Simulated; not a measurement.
We consider zinc-blende CuCl, described by r²SCANh (plane waves, PAW).

Run with plane-wave cutoff 520 eV, 8×8×8 k mesh, Fermi–Dirac smearing 0.01 eV, no spin polarisation, scalar-relativistic PAW data made under PBE.

Cell (relaxed at this level):

```yaml
crystal:
  lattice:
    - [0.00000, 2.68784, 2.68784]
    - [2.68784, 0.00000, 2.68784]
    - [2.68784, 2.68784, 0.00000]
  atoms:
    - { symbol: Cu, position: [0.00000, 0.00000, 0.00000] }
    - { symbol: Cl, position: [0.25000, 0.25000, 0.25000] }
```

Question: Give the computed bulk modulus, band gap and pressure derivative B′ of the bulk modulus.

Answer: 
bulk modulus: 54.6 GPa
band gap: 1.90 eV (on the SCF k mesh) (direct)
pressure derivative B′ of the bulk modulus: 5.1

Measured, for comparison: band gap 3.39 eV (2 K, zero-point motion not removed; as tabulated in arXiv:1206.3780); bulk modulus 38.1 GPa (temperature not stated, no zero-point or thermal correction; as tabulated in Gopakumar et al. (2017), arXiv:1612.07068). Computed (rounded) less measured: band gap -1.49 eV, bulk modulus +43 %.

Static lattice: no zero-point or thermal effects.

The result took roughly 11 core-minutes.
